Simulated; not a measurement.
# CH2ClFO2: single points with varied inputs

Aim: run CH2ClFO2 under a spread of inputs, and see what each costs and gives.

The runs use an electronic-structure code, Gaussian basis; the settings change from run to run.

### 1 The relaxed structure

An earlier PBE0-D4 in a triple-zeta def2 set relaxation fixed the geometry.

SMILES `OC(O)(F)Cl`, 7 atoms, charge 0, spin multiplicity 1.

Atoms are counted from 1 here; the program's logs count them from 0.

Bond lengths: O1–C2 1.362 Å, O1–H6 0.963 Å, C2–O3 1.361 Å, C2–F4 1.344 Å, C2–Cl5 1.788 Å, O3–H7 0.966 Å. Angles: C2–O1–H6 108.2°, O1–C2–O3 114.2°, O1–C2–F4 105.3°, O1–C2–Cl5 112.0°, O3–C2–F4 110.8°, O3–C2–Cl5 106.1°, F4–C2–Cl5 108.3°, C2–O3–H7 107.0°.

Geometry (Å):

```mol
CH2ClFO2
  3D, bonds by distance, orders not assigned

  7  6  0  0  0  0  0  0  0  0999 V2000
   -1.0143    0.0705    0.6377 O   0  0
   -0.0530   -0.1025   -0.3112 C   0  0
    1.2177   -0.1087    0.1771 O   0  0
   -0.3435   -1.2738   -0.9020 F   0  0
   -0.1008    1.1815   -1.5545 Cl  0  0
   -0.8941    0.9413    1.0319 H   0  0
    1.2493   -0.7762    0.8752 H   0  0
  1  2  8  0
  2  3  8  0
  2  4  8  0
  2  5  8  0
  1  6  8  0
  3  7  8  0
M  END
```

### 2 wB97X-V/aug-cc-pVTZ

Set apart from the defaults: multiplicity 3.

Contents of in.yaml:

```yaml
crystal:
  periodic: [false, false, false]
  atoms:
    - {symbol: O, position_ang: [-1.014326, 0.070546, 0.637650]}
    - {symbol: C, position_ang: [-0.052954, -0.102479, -0.311190]}
    - {symbol: O, position_ang: [1.217730, -0.108698, 0.177120]}
    - {symbol: F, position_ang: [-0.343490, -1.273807, -0.902019]}
    - {symbol: Cl, position_ang: [-0.100847, 1.181459, -1.554461]}
    - {symbol: H, position_ang: [-0.894127, 0.941251, 1.031851]}
    - {symbol: H, position_ang: [1.249315, -0.776173, 0.875247]}
basis:
  gaussian: {orbitals: aug-cc-pVTZ}
magnetization: {spin_polarized: true, initial_magnetization: 2}
hamiltonian: {xc: {name: wB97X-V}}
```

On the command line:

```console
> dft run in.yaml --threads 2 --pin off --events-out ev --progress --plain --max-ram 4352MiB
```

Log:

```text
Functional definition: wB97X-V
  name "wB97X-V"
  cite "Mardirossian & Head-Gordon, Phys. Chem. Chem. Phys. 16, 9904 (2014) doi:10.1039/C3CP54374A"
  cite "Becke, J. Chem. Phys. 107, 8554 (1997) doi:10.1063/1.475007"
  cite "Vydrov & Van Voorhis, J. Chem. Phys. 133, 244103 (2010) doi:10.1063/1.3521275"
  parameter omega = 0.3/bohr
  parameter cx = 0.167
  parameter cx1 = 0.603
  parameter cx2 = 1.194
  parameter css0 = 0.556
  parameter css1 = -0.257
  parameter cos0 = 1.219
  parameter cos1 = -1.850
  parameter b = 6.0
  parameter c = 0.01
  exchange = spin_sum(e_x_unif_sr(omega)*poly(b97_u_x, 1 - cx, cx1, cx2)) + cx*exact_x_sr(omega) + exact_x_lr(omega)
  correlation = spin_sum(e_c_pw_same_spin*poly(b97_u_same, css0, css1))
      + integral(e_c_pw_opposite_spin*poly(b97_u_opposite, cos0, cos1)) + vv10(b, c)
1322 factors; their error is unknown
339 factors; integrals over basis functions are off by at most 3.1e-5 eV
mean field evaluation 1: about -20388.3879 eV, gradient 4.4e1 eV
mean field evaluation 2: about -20383.0798 eV, gradient 6.0e1 eV
mean field evaluation 4: about -20395.1573 eV, gradient 3.3e0 eV
mean field evaluation 8: about -20395.5912 eV, gradient 6.1e-1 eV
mean field evaluation 16: about -20395.6100 eV, gradient 4.5e-2 eV
mean field evaluation 32: about -20395.4318 eV, gradient 4.6e0 eV
mean field -20395.61317425 eV, -749.5249595105 hartree, gradient 6.9e-6 eV, S^2 2.005956; 4 other end points of the search recorded, 0 dependent functions left out
reference -20395.61317540 eV, -749.5249595528 hartree; 26, 24 occupied and 254, 256 virtual orbitals, 1322 factors
Total energy: -20395.61317540 eV, -749.5249595528 hartree
```

Wall time 99 s (2 threads of Arm Neoverse V1, shared host); peak memory 1.7 GiB.

⟨S²⟩ 2.006.

### 3 PBEsol/aug-cc-pVTZ

Options: multiplicity 3, coordinates scaled by 1.25, high accuracy.

Contents of in.yaml:

```yaml
crystal:
  periodic: [false, false, false]
  atoms:
    - {symbol: O, position_ang: [-1.267908, 0.088183, 0.797063]}
    - {symbol: C, position_ang: [-0.066193, -0.128099, -0.388987]}
    - {symbol: O, position_ang: [1.522163, -0.135872, 0.221400]}
    - {symbol: F, position_ang: [-0.429362, -1.592258, -1.127523]}
    - {symbol: Cl, position_ang: [-0.126059, 1.476824, -1.943076]}
    - {symbol: H, position_ang: [-1.117659, 1.176564, 1.289814]}
    - {symbol: H, position_ang: [1.561644, -0.970216, 1.094059]}
basis:
  gaussian: {orbitals: aug-cc-pVTZ}
magnetization: {spin_polarized: true, initial_magnetization: 2}
hamiltonian: {xc: {name: PBEsol}}
accuracy: high
```

Launched as before.

Log:

```text
Functional definition: PBEsol
  name "PBEsol"
  cite "Perdew et al., Phys. Rev. Lett. 100, 136406 (2008) doi:10.1103/PhysRevLett.100.136406"
  cite "Perdew, Burke & Ernzerhof, Phys. Rev. Lett. 77, 3865 (1996) doi:10.1103/PhysRevLett.77.3865"
  parent pbesol
  exchange = pbesol_x
  correlation = pbesol_c
4518 factors; integrals over basis functions are off by at most 3.8e-9 eV
mean field evaluation 1: about -20328.4436 eV, gradient 5.6e1 eV
mean field evaluation 2: about -20152.6356 eV, gradient 1.7e2 eV
mean field evaluation 4: about -20333.4578 eV, gradient 4.0e1 eV
mean field evaluation 8: about -20336.1207 eV, gradient 2.8e1 eV
mean field evaluation 16: about -20340.8989 eV, gradient 1.8e-1 eV
mean field evaluation 32: about -20339.7488 eV, gradient 9.5e0 eV
mean field evaluation 64: about -20340.7544 eV, gradient 3.3e-2 eV
mean field -20340.89954442 eV, -747.5142707004 hartree, gradient 2.0e-8 eV, S^2 2.004536; 8 other end points of the search recorded, 0 dependent functions left out
reference -20340.89954962 eV, -747.5142708915 hartree; 26, 24 occupied and 254, 256 virtual orbitals, 4518 factors
Total energy: -20340.89954962 eV, -747.5142708915 hartree
```

Run time: 80 s. Hardware: 2 threads of Arm Neoverse V1, shared host; peak memory 2.5 GiB.

⟨S²⟩ 2.005.

### 4 r2SCANh/x2c-TZVPPall

This run has atoms shaken by 0.08 Å, high accuracy.

Contents of in.yaml:

```yaml
crystal:
  periodic: [false, false, false]
  atoms:
    - {symbol: O, position_ang: [-0.953446, 0.065462, 0.599802]}
    - {symbol: C, position_ang: [-0.055811, -0.165960, -0.461064]}
    - {symbol: O, position_ang: [1.198142, -0.077230, 0.115247]}
    - {symbol: F, position_ang: [-0.565357, -1.335762, -0.916905]}
    - {symbol: Cl, position_ang: [-0.110573, 1.265116, -1.471392]}
    - {symbol: H, position_ang: [-0.987257, 0.814253, 0.963254]}
    - {symbol: H, position_ang: [1.106763, -0.749207, 0.829637]}
basis:
  gaussian: {orbitals: x2c-TZVPPall}
hamiltonian: {xc: {name: r2SCANh}}
accuracy: high
```

Launched as before.

Log, cut to the lines that bear on the results:

```text
Functional definition: r2SCANh
  name "r2SCANh"
  cite "Bursch, Neugebauer, Ehlert & Grimme, J. Chem. Phys. 156, 134105 (2022) doi:10.1063/5.0086040"
  cite "Furness, Kaplan, Ning, Perdew & Sun, J. Phys. Chem. Lett. 11, 8208 (2020) doi:10.1021/acs.jpclett.0c02405"
  cite "Furness, Kaplan, Ning, Perdew & Sun, J. Phys. Chem. Lett. 11, 9248 (2020) doi:10.1021/acs.jpclett.0c03077"
  parent r2scan
[...]
3334 factors; integrals over basis functions are off by at most 3.8e-9 eV
[...]
mean field -20445.17376826 eV, -751.3462777472 hartree, gradient 2.8e-8 eV, S^2 0.000000; 0 other end points of the search recorded, 0 dependent functions left out
reference -20445.17376880 eV, -751.3462777668 hartree; 25, 25 occupied and 169, 169 virtual orbitals, 3334 factors
Total energy: -20445.17376880 eV, -751.3462777668 hartree
Relativity: scalar
```

Run time: 20 s. Hardware: 2 threads of Arm Neoverse V1, shared host; peak memory 1.1 GiB.

### 5 PBE/def2-SVP

This run has atoms shaken by 0.08 Å, D4 dispersion.

Contents of in.yaml:

```yaml
crystal:
  periodic: [false, false, false]
  atoms:
    - {symbol: O, position_ang: [-1.037834, 0.153911, 0.659941]}
    - {symbol: C, position_ang: [-0.154306, -0.187161, -0.396068]}
    - {symbol: O, position_ang: [1.281325, -0.231617, 0.079086]}
    - {symbol: F, position_ang: [-0.680398, -1.150610, -1.001717]}
    - {symbol: Cl, position_ang: [-0.106947, 1.194712, -1.569162]}
    - {symbol: H, position_ang: [-0.742904, 0.912478, 1.019910]}
    - {symbol: H, position_ang: [1.132685, -0.793249, 0.899540]}
basis:
  gaussian: {orbitals: def2-SVP}
hamiltonian: {xc: {name: PBE}, dispersion: d4}
output: {forces: true}
```

The command is unchanged.

Log, cut to the lines that bear on the results:

```text
Functional definition: PBE
  name "PBE"
  cite "Perdew, Burke & Ernzerhof, Phys. Rev. Lett. 77, 3865 (1996) doi:10.1103/PhysRevLett.77.3865"
  parent pbe
[...]
903 factors; their error is unknown
[...]
mean field -20379.33599911 eV, -748.9267843572 hartree, gradient 3.1e-5 eV, S^2 0.000000; 0 other end points of the search recorded, 0 dependent functions left out
[...]
reference -20379.33602006 eV, -748.9267851272 hartree; 25, 25 occupied and 59, 59 virtual orbitals, 903 factors
Total energy: -20379.46655690 eV, -748.9315822674 hartree
Atom 0 at    -1.037834     0.153911     0.659941 Å, force    -0.752186    -5.565131    -2.882412 eV/Å
Atom 1 at    -0.154306    -0.187161    -0.396068 Å, force     1.994779     5.150988     2.848295 eV/Å
Atom 2 at     1.281325    -0.231617     0.079086 Å, force    -3.435998    -1.586570     0.068459 eV/Å
Atom 3 at    -0.680398    -1.150610    -1.001717 Å, force    -0.491169    -3.770616    -1.266907 eV/Å
Atom 4 at    -0.106947     1.194712    -1.569162 Å, force     0.190108     0.452106    -0.387858 eV/Å
Atom 5 at    -0.742904     0.912478     1.019910 Å, force     1.908874     4.859188     2.276322 eV/Å
Atom 6 at     1.132685    -0.793249     0.899540 Å, force     0.585592     0.460035    -0.655900 eV/Å
Dipole moment:     0.015937    -0.081323     0.458734 e Å
```

Wall time 1.2 s (2 threads of Arm Neoverse V1, shared host).

Largest force 6.312 eV/Å, dipole 2.24 D.

### 6 CAM-B3LYP/6-31++G**

Contents of in.yaml:

```yaml
crystal:
  periodic: [false, false, false]
  atoms:
    - {symbol: O, position_ang: [-1.014326, 0.070546, 0.637650]}
    - {symbol: C, position_ang: [-0.052954, -0.102479, -0.311190]}
    - {symbol: O, position_ang: [1.217730, -0.108698, 0.177120]}
    - {symbol: F, position_ang: [-0.343490, -1.273807, -0.902019]}
    - {symbol: Cl, position_ang: [-0.100847, 1.181459, -1.554461]}
    - {symbol: H, position_ang: [-0.894127, 0.941251, 1.031851]}
    - {symbol: H, position_ang: [1.249315, -0.776173, 0.875247]}
basis:
  gaussian: {orbitals: "6-31++G**"}
hamiltonian: {xc: {name: CAM-B3LYP}}
```

The command is unchanged.

Log, cut to the lines that bear on the results:

```text
Functional definition: CAM-B3LYP
  name "CAM-B3LYP"
  cite "Yanai, Tew & Handy, Chem. Phys. Lett. 393, 51 (2004) doi:10.1016/j.cplett.2004.06.011"
  cite "Iikura, Tsuneda, Yanai & Hirao, J. Chem. Phys. 115, 3540 (2001) doi:10.1063/1.1383587"
  cite "Becke, Phys. Rev. A 38, 3098 (1988) doi:10.1103/PhysRevA.38.3098"
  cite "Lee, Yang & Parr, Phys. Rev. B 37, 785 (1988) doi:10.1103/PhysRevB.37.785"
  cite "Vosko, Wilk & Nusair, Can. J. Phys. 58, 1200 (1980) doi:10.1139/p80-159"
[...]
  # Exact exchange under (alpha + beta erf(omega r))/r, Becke's under what is left of 1/r.
[...]
1039 factors; their error is unknown
270 factors; integrals over basis functions are off by at most 1.4e-5 eV
[...]
mean field -20401.16046913 eV, -749.7288188372 hartree, gradient 1.7e-5 eV, S^2 0.000000; 0 other end points of the search recorded, 0 dependent functions left out
reference -20401.16060097 eV, -749.7288236823 hartree; 25, 25 occupied and 86, 86 virtual orbitals, 1039 factors
Total energy: -20401.16060097 eV, -749.7288236823 hartree
```

Wall time 2.1 s (2 threads of Arm Neoverse V1, shared host); peak memory 0.25 GiB.

### 7 wB97X-V/pcseg-2

in.yaml: that of step 6 with these lines changed.

```diff
@@ -11,3 +11,3 @@
 basis:
-  gaussian: {orbitals: "6-31++G**"}
-hamiltonian: {xc: {name: CAM-B3LYP}}
+  gaussian: {orbitals: pcseg-2}
+hamiltonian: {xc: {name: wB97X-V}}
```

Same command.

Log, cut to the lines that bear on the results:

```text
Functional definition: wB97X-V
  name "wB97X-V"
  cite "Mardirossian & Head-Gordon, Phys. Chem. Chem. Phys. 16, 9904 (2014) doi:10.1039/C3CP54374A"
  cite "Becke, J. Chem. Phys. 107, 8554 (1997) doi:10.1063/1.475007"
  cite "Vydrov & Van Voorhis, J. Chem. Phys. 133, 244103 (2010) doi:10.1063/1.3521275"
[...]
      + integral(e_c_pw_opposite_spin*poly(b97_u_opposite, cos0, cos1)) + vv10(b, c)
997 factors; their error is unknown
198 factors; integrals over basis functions are off by at most 4.1e-5 eV
[...]
mean field -20402.82301695 eV, -749.7899163426 hartree, gradient 7.9e-5 eV, S^2 0.000000; 0 other end points of the search recorded, 0 dependent functions left out
reference -20402.82301549 eV, -749.7899162893 hartree; 25, 25 occupied and 157, 157 virtual orbitals, 997 factors
Total energy: -20402.82301549 eV, -749.7899162893 hartree
```

It took 8.5 s on 2 threads of Arm Neoverse V1, shared host; peak memory 0.47 GiB.

### 8 CCSD(T)/cc-pVDZ

This run has atoms shaken by 0.08 Å, high accuracy.

Contents of in.yaml:

```yaml
crystal:
  periodic: [false, false, false]
  atoms:
    - {symbol: O, position_ang: [-1.094602, 0.003823, 0.523741]}
    - {symbol: C, position_ang: [-0.058772, -0.014398, -0.337306]}
    - {symbol: O, position_ang: [1.097549, -0.186527, 0.088871]}
    - {symbol: F, position_ang: [-0.379112, -1.213824, -0.955538]}
    - {symbol: Cl, position_ang: [0.165057, 1.215591, -1.438257]}
    - {symbol: H, position_ang: [-0.931388, 0.965406, 1.022152]}
    - {symbol: H, position_ang: [1.188167, -0.800577, 0.868895]}
basis:
  gaussian: {orbitals: cc-pVDZ}
hamiltonian: {xc: {name: HF}}
correlation: {method: ccsd_t}
accuracy: high
```

Same command.

Log, cut to the lines that bear on the results:

```text
Functional definition: HF
  name "HF"
  cite "Fock, Z. Phys. 61, 126 (1930) doi:10.1007/BF01340294"
  parent pbe
[...]
1919 factors; integrals over basis functions are off by at most 3.5e-9 eV
[...]
mean field -20344.97687647 eV, -747.6641098895 hartree, gradient 1.3e-8 eV, S^2 0.000000; 0 other end points of the search recorded, 0 dependent functions left out
9 core orbitals not correlated: weight in the atoms' cores, before any rotation towards them, 1.000 or more for the frozen orbitals, at most 0.000 for the correlated occupied ones
reference -20344.97687647 eV, -747.6641098895 hartree; 16, 16 occupied and 59, 59 virtual orbitals, 1919 factors
second order -22.61793920 eV of doubles, -0.00000000 eV of singles
cycle   1  -22.68236996 eV  change   -6.4e-2 eV  update   9.4e-2
[...]
cycle  21  -23.24633117 eV  change   7.9e-10 eV  update   2.2e-9
perturbative correction -0.54882380 eV, -0.0201689026 hartree
Total energy: -20368.77203144 eV, -748.5385657058 hartree
```

It took 13 s on 2 threads of Arm Neoverse V1, shared host; peak memory 0.49 GiB.

T1 0.011.

### 9 RPA/def2-TZVPP

Set apart from the defaults: atoms shaken by 0.08 Å.

Contents of in.yaml:

```yaml
crystal:
  periodic: [false, false, false]
  atoms:
    - {symbol: O, position_ang: [-1.024140, -0.020249, 0.594920]}
    - {symbol: C, position_ang: [0.110925, -0.097670, -0.371448]}
    - {symbol: O, position_ang: [1.214330, -0.121158, 0.114372]}
    - {symbol: F, position_ang: [-0.286199, -1.362775, -1.056881]}
    - {symbol: Cl, position_ang: [-0.177795, 1.182533, -1.687792]}
    - {symbol: H, position_ang: [-0.929428, 0.909237, 1.009886]}
    - {symbol: H, position_ang: [1.179495, -0.761028, 0.866274]}
basis:
  gaussian: {orbitals: def2-TZVPP}
hamiltonian: {xc: {name: HF}}
correlation: {method: rpa}
```

Launched as before.

Log:

```text
Functional definition: HF
  name "HF"
  cite "Fock, Z. Phys. 61, 126 (1930) doi:10.1007/BF01340294"
  parent pbe
  exchange = exact_x
  correlation = 0
1235 factors; integrals over basis functions are off by at most 5.8e-4 eV
mean field evaluation 1: about -20343.2034 eV, gradient 5.0e1 eV
mean field evaluation 2: about -20343.4594 eV, gradient 5.1e1 eV
mean field evaluation 4: about -20348.1828 eV, gradient 3.9e0 eV
mean field evaluation 8: about -20348.2512 eV, gradient 4.6e-1 eV
mean field evaluation 16: about -20348.2520 eV, gradient 2.2e-6 eV
mean field -20348.25202350 eV, -747.7844693231 hartree, gradient 2.2e-6 eV, S^2 0.000000; 0 other end points of the search recorded, 0 dependent functions left out
9 core orbitals not correlated: weight in the atoms' cores, before any rotation towards them, 1.000 or more for the frozen orbitals, at most 0.000 for the correlated occupied ones
reference -20348.25202350 eV, -747.7844693231 hartree; 16, 16 occupied and 169, 169 virtual orbitals, 1235 factors
Total energy: -20381.90517091 eV, -749.0211996794 hartree
```

Run time: 4.1 s. Hardware: 2 threads of Arm Neoverse V1, shared host; peak memory 0.38 GiB.

### 10 B2PLYP/def2-mTZVPP

Options: density fitting with def2-universal-jkfit, high accuracy, the search for lower states set to full.

Contents of in.yaml:

```yaml
crystal:
  periodic: [false, false, false]
  atoms:
    - {symbol: O, position_ang: [-1.014326, 0.070546, 0.637650]}
    - {symbol: C, position_ang: [-0.052954, -0.102479, -0.311190]}
    - {symbol: O, position_ang: [1.217730, -0.108698, 0.177120]}
    - {symbol: F, position_ang: [-0.343490, -1.273807, -0.902019]}
    - {symbol: Cl, position_ang: [-0.100847, 1.181459, -1.554461]}
    - {symbol: H, position_ang: [-0.894127, 0.941251, 1.031851]}
    - {symbol: H, position_ang: [1.249315, -0.776173, 0.875247]}
basis:
  gaussian: {orbitals: def2-mTZVPP, fitting: {mean_field: def2-universal-jkfit}}
hamiltonian: {xc: {name: B2PLYP}}
accuracy: high
scf: {lower_state_search: full}
```

Same command.

Log, cut to the lines that bear on the results:

```text
Functional definition: B2PLYP
  name "B2PLYP"
  cite "Grimme, J. Chem. Phys. 124, 034108 (2006) doi:10.1063/1.2148954"
  cite "Becke, Phys. Rev. A 38, 3098 (1988) doi:10.1103/PhysRevA.38.3098"
  cite "Lee, Yang & Parr, Phys. Rev. B 37, 785 (1988) doi:10.1103/PhysRevB.37.785"
[...]
470 factors; integrals over basis functions are off by at most 1.6e0 eV
[...]
mean field -20388.76562764 eV, -749.2733168141 hartree, gradient 3.5e-8 eV, S^2 0.000000; 0 other end points of the search recorded, 0 dependent functions left out
9 core orbitals not correlated: weight in the atoms' cores, before any rotation towards them, 1.000 or more for the frozen orbitals, at most 0.000 for the correlated occupied ones
reference -20388.76564801 eV, -749.2733175626 hartree; 16, 16 occupied and 103, 103 virtual orbitals, 470 factors
second order -30.49627754 eV of doubles, -0.00000000 eV of singles
Total energy: -20396.99964294 eV, -749.5759112953 hartree
```

It took 4.9 s on 2 threads of Arm Neoverse V1, shared host.

### 11 The runs in one table

```csv
level,charge,multiplicity,geometry,functions,energy (eV),time
wB97X-V/aug-cc-pVTZ,0,3,relaxed,280,-20395.613,99 s
PBEsol/aug-cc-pVTZ,0,3,scaled,280,-20340.900,80 s
r2SCANh/x2c-TZVPPall,0,1,shaken,194,-20445.174,20 s
PBE/def2-SVP,0,1,shaken,84,-20379.467,1.2 s
CAM-B3LYP/6-31++G**,0,1,relaxed,111,-20401.161,2.1 s
wB97X-V/pcseg-2,0,1,relaxed,182,-20402.823,8.5 s
CCSD(T)/cc-pVDZ,0,1,shaken,84,-20368.772,13 s
RPA/def2-TZVPP,0,1,shaken,194,-20381.905,4.1 s
B2PLYP/def2-mTZVPP,0,1,relaxed,128,-20397.000,4.9 s
```

### 12 Summary of results

| quantity | value |
| --- | --- |
| runs | 9 |
| quickest | PBE/def2-SVP, 1.2 s |
| slowest | wB97X-V/aug-cc-pVTZ, 99 s |
| spread of total energies, same state and geometry | 5.8 eV |

In words: wB97X-V/aug-cc-pVTZ took 83 times as long as PBE/def2-SVP. The jobs differ in tasks and options as well as level. 
